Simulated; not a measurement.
Q: K2S (anti-fluorite, Fm-3m) is relaxed with DFT-LDA with PAW potentials. What lattice parameters of the conventional cell result?

A: a = 7.191 Å.

Q: Is it a metal or does it have a gap at this level?

A: A gap of 2.31 eV, indirect.

Measured, for comparison: a (Å) 7.391 [temperature not stated; as given in Syrotyuk, Shved, Condensed Matter Physics (2015), arXiv:1510.06546] against 7.191. The calculation is for a static lattice.

The cell was relaxed with LDA under the symmetry of its start; phonons on a q-mesh show no instability.

Potentials: the later of the program's two PAW sets.
